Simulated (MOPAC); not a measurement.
Input for MOPAC: PM6 on C2H3N (SMILES CC#N).

```
PM6 1SCF PRECISE CHARGE=0 THREADS=1
C2H3N

C     -0.66686913 1    -0.63005736 1     3.69109046 1
C      0.50122141 1     0.19423073 1     3.43624003 1
N      1.41888119 1     0.84438635 1     3.19656742 1
H     -1.37861083 1    -0.09236882 1     4.31761387 1
H     -1.14213782 1    -0.87802457 1     2.74042043 1
H     -0.37544388 1    -1.55116639 1     4.19593270 1
```

Output:

```
*******************************************************************************
 **                                                                           **
 **                              MOPAC v23.2.5                                **
 **                                                                           **
 *******************************************************************************
 ** MOPAC's Digital Object Identifier: https://doi.org/10.5281/zenodo.6511958 **
 **                                                                           **
 ** Please cite the open-source release paper for use of this MOPAC version:  **
 ** J. E. Moussa and J. J. P. Stewart (2026)                                  **
 ** MOPAC: An open-source semiempirical molecular orbital program             **
 ** J. Open Source Softw., 11(119), 8025, https://doi.org/10.21105/joss.08025 **
 *******************************************************************************

                              PM6 CALCULATION RESULTS

 *******************************************************************************
 *  PM6        - The PM6 Hamiltonian to be used
 *
 *
 *
 *                 CHARGE ON SYSTEM = 0
 *
 *
 *
 *  PRECISE    - TIGHTER CRITERIA TO BE USED
 *  1SCF       - DO 1 SCF AND THEN STOP
 *  THREADS=1  - MULTI-THREADING NOT USED
 *  T=         - A TIME OF 172800.0 SECONDS REQUESTED
 *  DUMP=N     - RESTART FILE WRITTEN EVERY 7200.0 SECONDS REQUESTED
 *******************************************************************************
PM6 1SCF PRECISE CHARGE=0 THREADS=1
 C2H3N

   ATOM   CHEMICAL          X               Y               Z
  NUMBER   SYMBOL      (ANGSTROMS)     (ANGSTROMS)     (ANGSTROMS)

     1       C         -0.66686913  *  -0.63005736  *   3.69109046  *
     2       C          0.50122141  *   0.19423073  *   3.43624003  *
     3       N          1.41888119  *   0.84438635  *   3.19656742  *
     4       H         -1.37861083  *  -0.09236882  *   4.31761387  *
     5       H         -1.14213782  *  -0.87802457  *   2.74042043  *
     6       H         -0.37544388  *  -1.55116639  *   4.19593270  *



          CARTESIAN COORDINATES

    NO.       ATOM           X           Y           Z

     1         C         -0.6669     -0.6301      3.6911
     2         C          0.5012      0.1942      3.4362
     3         N          1.4189      0.8444      3.1966
     4         H         -1.3786     -0.0924      4.3176
     5         H         -1.1421     -0.8780      2.7404
     6         H         -0.3754     -1.5512      4.1959

 General Reference for PM6:
 "Optimization of Parameters for Semiempirical Methods V: Modification of NDDO Approximations
 and Application to 70 Elements", J. J. P. Stewart, J. Mol. Mod., 13, 1173-1213 (2007)
 URL: https://link.springer.com/article/10.1007/s00894-007-0233-4

           Empirical Formula: C2 H3 N  =     6 atoms



      MOLECULAR POINT GROUP   :   C3v


      RHF CALCULATION, NO. OF DOUBLY OCCUPIED LEVELS = 8


 -------------------------------------------------------------------------------
 PM6 1SCF PRECISE CHARGE=0 THREADS=1
 C2H3N



     1SCF WAS SPECIFIED, SO BFGS WAS NOT USED
     SCF FIELD WAS ACHIEVED


                              PM6 CALCULATION
                                                       MOPAC v23.2.5 Linux




          FINAL HEAT OF FORMATION =         21.00800 KCAL/MOL =      87.89748 KJ/MOL


          COSMO AREA              =         81.48 SQUARE ANGSTROMS
          COSMO VOLUME            =         62.65 CUBIC ANGSTROMS

          IONIZATION POTENTIAL    =         12.747515 EV
          HOMO LUMO ENERGIES (EV) =        -12.748  1.362
          NO. OF FILLED LEVELS    =          8
          MOLECULAR WEIGHT        =         41.0524         POINT GROUP:  C3v

          MOLECULAR DIMENSIONS (Angstroms)

            Atom       Atom       Distance
            H     4    N     3     3.15598
            H     6    H     5     1.77710
            H     6    N     3     1.44799


          SCF CALCULATIONS        =          1





   ATOM   CHEMICAL          X               Y               Z
  NUMBER   SYMBOL      (ANGSTROMS)     (ANGSTROMS)     (ANGSTROMS)

     1       C         -0.66686913  *  -0.63005736  *   3.69109046  *
     2       C          0.50122141  *   0.19423073  *   3.43624003  *
     3       N          1.41888119  *   0.84438635  *   3.19656742  *
     4       H         -1.37861083  *  -0.09236882  *   4.31761387  *
     5       H         -1.14213782  *  -0.87802457  *   2.74042043  *
     6       H         -0.37544388  *  -1.55116639  *   4.19593270  *

                             CARTESIAN COORDINATES

   1    C       -0.666869130    -0.630057360     3.691090460
   2    C        0.501221410     0.194230730     3.436240030
   3    N        1.418881190     0.844386350     3.196567420
   4    H       -1.378610830    -0.092368820     4.317613870
   5    H       -1.142137820    -0.878024570     2.740420430
   6    H       -0.375443880    -1.551166390     4.195932700


           Empirical Formula: C2 H3 N  =     6 atoms



      MOLECULAR POINT GROUP   :   C3v


                  EIGENVALUES
 -31.77570 -27.25262 -17.87848 -15.93379 -15.92169 -12.93071 -12.93005 -12.74751
   1.36204   1.36214   2.90410   4.75167   4.75923   5.21354   5.91827


              NET ATOMIC CHARGES AND DIPOLE CONTRIBUTIONS

  ATOM NO.   TYPE          CHARGE      No. of ELECS.   s-Pop       p-Pop
    1          C          -0.439369        4.4394     1.06942     3.36995
    2          C           0.103432        3.8966     1.12366     2.77290
    3          N          -0.226177        5.2262     1.80826     3.41792
    4          H           0.187326        0.8127     0.81267
    5          H           0.187478        0.8125     0.81252
    6          H           0.187310        0.8127     0.81269
 DIPOLE           X         Y         Z       TOTAL
 POINT-CHG.    -2.492    -1.760     0.572     3.104
 HYBRID        -0.468    -0.331     0.120     0.586
 SUM           -2.959    -2.092     0.693     3.690


          ATOMIC ORBITAL ELECTRON POPULATIONS

     Atom    s        px        py        pz
    1  C   1.06942   1.05522   1.12598   1.18875
    2  C   1.12366   0.92827   0.92426   0.92038
    3  N   1.80826   1.17433   1.13803   1.10555
    4  H   0.81267
    5  H   0.81252
    6  H   0.81269

 **********************
 *                    *
 * JOB ENDED NORMALLY *
 *                    *
 **********************




 == MOPAC DONE ==
```

The run finished.

Cost: around 0.03 core-seconds (rough).
